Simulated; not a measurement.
Sb$_{2}$Pt:
```cif
data_Pt4Sb8
_chemical_formula_sum 'Pt4 Sb8'
_space_group_name_H-M_alt 'Pa-3'
_space_group_IT_number 205
_space_group_name_Hall '-P 2ac 2ab 3'
_cell_length_a 6.55309
_cell_length_b 6.55309
_cell_length_c 6.55309
_cell_angle_alpha 90.000
_cell_angle_beta 90.000
_cell_angle_gamma 90.000
loop_
_atom_site_label
_atom_site_type_symbol
_atom_site_symmetry_multiplicity
_atom_site_Wyckoff_symbol
_atom_site_fract_x
_atom_site_fract_y
_atom_site_fract_z
_atom_site_occupancy
Pt1 Pt 4 a 0.00000 0.00000 0.00000 1
Sb1 Sb 8 c 0.37494 0.37494 0.37494 1
```

This is the PBE-relaxed structure.

Q: All from DFT-PBE with PAW potentials, unless another level is named. Predict the electronic character.

A: metallic (no gap).

Q: Predict the formation energy from the elements (no fitted shifts).

A: -45 kJ/mol of atoms.

Q: Give the gap with spin–orbit coupling.

A: none (metallic).

The PBE relaxation kept the symmetry of its start. The run is not spin-polarised. The measured gap is 0.11 eV (0 K or low temperature; as given in Y. Saeed, N. Singh, D. Parker et al., Journal of Applied Physics (2013), arXiv:1402.4256), which this level misses. The references are the lowest solids computed at this level, not always the standard phases. Scalar-relativistic: spin–orbit coupling is off unless named, which matters more the heavier the elements.

Potentials: the later of the program's two PAW sets.
